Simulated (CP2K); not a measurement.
**C2H3FO (acetyl fluoride) at B3LYP/6-31G(d) (spherical functions)**

Aim: the energy change on altering one bond length of C2H3FO (acetyl fluoride) at B3LYP/6-31G* (spherical functions), from 2 runs. 

The calculation is run with CP2K 2026.2.

1 further run of the same task is left out (set aside as unsound or not needed).

**Measured values to compare with.**

NIST CCCBDB quotes, for the gas: dipole moment 2.96 D.

The runs below are set against these values where they give the same quantity.

## (1) Starting point

The species is C2H3FO (7 atoms), meant as a singlet with charge 0. As SMILES, `CC(=O)F`. Geometry: relaxed at PBE0-D4/def2-TZVP.

Bond lengths: C1–C2 1.488 Å, C2–O3 1.179 Å, C2–F4 1.351 Å, C1–H5 1.087 Å, C1–H6 1.092 Å, C1–H7 1.092 Å. Angles: C1–C2–O3 129.2°, C1–C2–F4 110.5°, O3–C2–F4 120.2°, C2–C1–H5 109.9°, C2–C1–H6 109.4°, C2–C1–H7 109.4°, H5–C1–H6 110.4°, H5–C1–H7 110.4°, H6–C1–H7 107.3°.

## (2) The energy at B3LYP/6-31G(d) (spherical functions)

File gas.inp:

```
&FORCE_EVAL
 METHOD QS
 &DFT
  BASIS_SET_FILE_NAME ./6_31gs.basis
  POTENTIAL_FILE_NAME POTENTIAL
  CHARGE 0
  MULTIPLICITY 1
  &QS
   METHOD GAPW
   EPS_DEFAULT 1.0E-10
  &END QS
  &MGRID
   CUTOFF 280
   REL_CUTOFF 50
   NGRIDS 4
  &END MGRID
  &POISSON
   PERIODIC NONE
   POISSON_SOLVER MULTIPOLE
  &END POISSON
  &SCF
   SCF_GUESS ATOMIC
   EPS_SCF 1.0E-07
   MAX_SCF 150
   ADDED_MOS 5
   &DIAGONALIZATION
    ALGORITHM STANDARD
   &END DIAGONALIZATION
   &MIXING
    METHOD DIRECT_P_MIXING
    ALPHA 0.4
   &END MIXING
  &END SCF
  &XC
   &XC_FUNCTIONAL
    &HYB_GGA_XC_B3LYP
    &END HYB_GGA_XC_B3LYP
   &END XC_FUNCTIONAL
   &HF
    FRACTION 0.2
    &SCREENING
     EPS_SCHWARZ 1.0E-10
     SCREEN_ON_INITIAL_P F
    &END SCREENING
    &INTERACTION_POTENTIAL
     POTENTIAL_TYPE COULOMB
    &END INTERACTION_POTENTIAL
    &MEMORY
     MAX_MEMORY 1050
    &END MEMORY
   &END HF
  &END XC
  &PRINT
   &MOMENTS
    PERIODIC F
    REFERENCE COM
    MAX_MOMENT 1
   &END MOMENTS
   &MO ON
    ENERGIES T
    OCCUPATION_NUMBERS T
    NDIGITS 6
    &EACH
     QS_SCF 0
    &END EACH
    ADD_LAST NUMERIC
   &END MO
   &LOWDIN ON
   &END LOWDIN
   &HIRSHFELD OFF
   &END HIRSHFELD
   &MO_MOLDEN ON
    NDIGITS 8
   &END MO_MOLDEN
  &END PRINT
 &END DFT
 &SUBSYS
  &CELL
   ABC [angstrom] 10 8.7 10.2
   PERIODIC NONE
  &END CELL
  &COORD
   UNIT bohr
   C      0.9171030     0.0284404     0.8383581
   C     -1.3131518    -0.0649121    -0.8703701
   O     -3.4684222    -0.3131087    -0.3623928
   F     -0.5871190     0.1844940    -3.3058869
   H      0.3124095    -0.1736658     2.7904830
   H      2.2311051    -1.4799201     0.3341603
   H      1.9080754     1.8186913     0.5756295
  &END COORD
  &TOPOLOGY
   &CENTER_COORDINATES
   &END CENTER_COORDINATES
  &END TOPOLOGY
  &KIND C
   BASIS_SET 6-31Gs
   POTENTIAL ALL
   LEBEDEV_GRID 194
   RADIAL_GRID 100
  &END KIND
  &KIND O
   BASIS_SET 6-31Gs
   POTENTIAL ALL
   LEBEDEV_GRID 194
   RADIAL_GRID 100
  &END KIND
  &KIND F
   BASIS_SET 6-31Gs
   POTENTIAL ALL
   LEBEDEV_GRID 194
   RADIAL_GRID 100
  &END KIND
  &KIND H
   BASIS_SET 6-31Gs
   POTENTIAL ALL
   LEBEDEV_GRID 194
   RADIAL_GRID 100
  &END KIND
 &END SUBSYS
&END FORCE_EVAL

&GLOBAL
 PROJECT gas
 RUN_TYPE ENERGY
 PRINT_LEVEL MEDIUM
&END GLOBAL
```

Launch:

```
$ OMP_NUM_THREADS=1 cp2k.psmp gas.inp > gas.out
```

What it wrote:

```text
CP2K| version string:                                       CP2K version 2026.2
[...]
 GLOBAL| Method name                                                        CP2K
[...]
 GLOBAL| Run type                                                         ENERGY
[...]
 DFT| Spin restricted Kohn-Sham (RKS) calculation                            RKS
 DFT| Multiplicity                                                             1
[...]
 DFT| Charge                                                                   0
[...]
 FUNCTIONAL| HYB_GGA_XC_B3LYP:
[...]
 QS| Method:                                                                GAPW
[...]
 QS| Density cutoff [a.u.]:                                                140.0
[...]
 QS| Relative density cutoff [a.u.]:                                        25.0
[...]
                             - Atoms:                                          7
[...]
                             - Spherical basis functions:                     62
[...]
 Number of electrons:                                                         32
[...]
     1 P_Mix/Diag. 0.40E+00    3.0     0.63760944      -253.7497534407 -2.54E+02
[...]
    16 DIIS/Diag.  0.18E-06    1.1     0.00000005      -253.0872499830 -2.84E-13
  *** SCF run converged in    16 steps ***
[...]
  Overlap energy of the core charge distribution:               0.00000689846731
  Self energy of the core charge distribution:               -239.93042502737731
  Core Hamiltonian energy:                                    -24.11893974394750
  Hartree energy:                                              65.75325854420937
  Exchange-correlation energy:                                 -9.77731985137529
  Hartree-Fock Exchange energy:                                -5.94839475799704
[...]
                     Mulliken Population Analysis
 #  Atom  Element  Kind  Atomic population                           Net charge
       1     C        1          6.544039                             -0.544039
       2     C        1          5.410705                              0.589295
       3     O        2          8.345152                             -0.345152
       4     F        3          9.282576                             -0.282576
       5     H        4          0.807911                              0.192089
       6     H        4          0.804698                              0.195302
       7     H        4          0.804920                              0.195080
 # Total charge                             32.000000                 -0.000000
[...]
  Dipole moment [Debye]
    X=  0.2524130E+01 Y=  0.1658326E+00 Z=  0.1129328E+01  Total=      2.7702187
 ENERGY| Total FORCE_EVAL ( QS ) energy [hartree]           -253.087249983043989
[...]
```

Run time: 20 s. Hardware: 1 thread of Arm Neoverse V1, shared host; peak memory 0.55 GiB.

## (3) The distorted shape, same level

File job.inp:

```
&FORCE_EVAL
  METHOD Quickstep
  &DFT
    BASIS_SET_FILE_NAME ./6_31gs.basis
    POTENTIAL_FILE_NAME POTENTIAL
    &QS
      METHOD GAPW
      EPS_DEFAULT 1.0E-10
    &END QS
    &MGRID
      CUTOFF 280
      REL_CUTOFF 50
      NGRIDS 4
    &END MGRID
    &POISSON
      PERIODIC NONE
      POISSON_SOLVER MULTIPOLE
    &END POISSON
    &SCF
      SCF_GUESS ATOMIC
      EPS_SCF 1.0E-06
      MAX_SCF 40
      &OT
        MINIMIZER DIIS
        PRECONDITIONER FULL_ALL
      &END OT
      &OUTER_SCF
        EPS_SCF 1.0E-06
        MAX_SCF 5
      &END OUTER_SCF
    &END SCF
    &XC
      &XC_FUNCTIONAL
        &HYB_GGA_XC_B3LYP
        &END HYB_GGA_XC_B3LYP
      &END XC_FUNCTIONAL
      &HF
        FRACTION 0.2
        &SCREENING
          EPS_SCHWARZ 1.0E-10
        &END SCREENING
        &MEMORY
          MAX_MEMORY 1050
        &END MEMORY
      &END HF
    &END XC
    &PRINT
      &MOMENTS
        PERIODIC F
        REFERENCE COM
        MAX_MOMENT 1
      &END MOMENTS
      &MO_CUBES
        NLUMO 5
        NHOMO -1
        WRITE_CUBE F
      &END MO_CUBES
      &LOWDIN ON
      &END LOWDIN
      &HIRSHFELD OFF
      &END HIRSHFELD
    &END PRINT
  &END DFT
  &SUBSYS
    &CELL
      ABC 10.2 9 10.2
      PERIODIC NONE
    &END CELL
    &COORD
      C      0.276708     0.254507     0.523683
      C     -0.903492     0.205107    -0.380537
      O     -2.044012     0.073767    -0.111727
      F     -0.519292     0.337087    -1.669357
      H     -0.043282     0.147557     1.556703
      H      1.180650    -0.783140     0.176830
      H      0.801108     1.201867     0.384653
    &END COORD
    &TOPOLOGY
      &CENTER_COORDINATES
      &END CENTER_COORDINATES
    &END TOPOLOGY
    &KIND C
      BASIS_SET 6-31Gs
      POTENTIAL ALL
      LEBEDEV_GRID 194
      RADIAL_GRID 100
    &END KIND
    &KIND O
      BASIS_SET 6-31Gs
      POTENTIAL ALL
      LEBEDEV_GRID 194
      RADIAL_GRID 100
    &END KIND
    &KIND F
      BASIS_SET 6-31Gs
      POTENTIAL ALL
      LEBEDEV_GRID 194
      RADIAL_GRID 100
    &END KIND
    &KIND H
      BASIS_SET 6-31Gs
      POTENTIAL ALL
      LEBEDEV_GRID 194
      RADIAL_GRID 100
    &END KIND
  &END SUBSYS
&END FORCE_EVAL

&GLOBAL
  PROJECT job
  RUN_TYPE ENERGY
  PRINT_LEVEL MEDIUM
&END GLOBAL
```

Launch:

```
$ OMP_NUM_THREADS=1 cp2k.psmp job.inp > job.out
```

What it wrote:

```text
CP2K| version string:                                       CP2K version 2026.2
[...]
 GLOBAL| Method name                                                        CP2K
[...]
 GLOBAL| Run type                                                         ENERGY
[...]
 DFT| Spin restricted Kohn-Sham (RKS) calculation                            RKS
 DFT| Multiplicity                                                             1
[...]
 DFT| Charge                                                                   0
[...]
 FUNCTIONAL| HYB_GGA_XC_B3LYP:
[...]
 QS| Method:                                                                GAPW
[...]
 QS| Density cutoff [a.u.]:                                                140.0
[...]
 QS| Relative density cutoff [a.u.]:                                        25.0
[...]
                             - Atoms:                                          7
[...]
                             - Spherical basis functions:                     62
[...]
 Number of electrons:                                                         32
[...]
     1 OT DIIS     0.15E+00    3.0     0.32323652      -242.7509247337 -2.43E+02
[...]
    26 OT DIIS     0.15E+00    1.1     0.00000062      -253.0507300696 -5.21E-10
  *** SCF run converged in    26 steps ***
[...]
  Overlap energy of the core charge distribution:               0.00000605848398
  Self energy of the core charge distribution:               -239.93042502737731
  Core Hamiltonian energy:                                    -24.34866881554385
  Hartree energy:                                              65.95285803766197
  Exchange-correlation energy:                                 -9.70803620135300
  Hartree-Fock Exchange energy:                                -5.92783524281034
[...]
                     Mulliken Population Analysis
 #  Atom  Element  Kind  Atomic population                           Net charge
       1     C        1          6.501520                             -0.501520
       2     C        1          5.396097                              0.603903
       3     O        2          8.343264                             -0.343264
       4     F        3          9.282036                             -0.282036
       5     H        4          0.804309                              0.195691
       6     H        4          0.872218                              0.127782
       7     H        4          0.800555                              0.199445
 # Total charge                             32.000000                  0.000000
[...]
  Dipole moment [Debye]
    X=  0.2414810E+01 Y=  0.2680300E+00 Z=  0.1158783E+01  Total=      2.6918257
[...]
 HOMO - LUMO gap [eV] :    7.547406
 ENERGY| Total FORCE_EVAL ( QS ) energy [hartree]           -253.050730069607624
[...]
```

It took 33 s on 1 thread of Arm Neoverse V1, shared host; peak memory 0.57 GiB.

## (4) Results

Level: B3LYP/6-31G* (spherical functions).

```
                                                         quantity          value
                                        first shape: total energy  -253.08725 Eh
                                       first shape: dipole moment         2.77 D
                                         first shape: HOMO energy       -8.28 eV
                                         first shape: LUMO energy       -0.22 eV
                                       first shape: HOMO–LUMO gap        8.06 eV
                                    distorted shape: total energy  -253.05073 Eh
                                   distorted shape: dipole moment         2.69 D
                                     distorted shape: HOMO energy       -8.32 eV
                                     distorted shape: LUMO energy       -0.77 eV
                                   distorted shape: HOMO–LUMO gap        7.55 eV
energy change with the C1–H6 bond stretched from 1.092 to 1.419 Å       0.994 eV
```

In words: With the C1–H6 bond stretched from 1.092 to 1.419 Å the energy rises by 0.99 eV (95.9 kJ/mol). The first shape isn't relaxed at this level, so the change isn't measured from a minimum. The measured dipole moment is 2.96 D (NIST CCCBDB); the computed value is 0.19 D (6 %) too low.
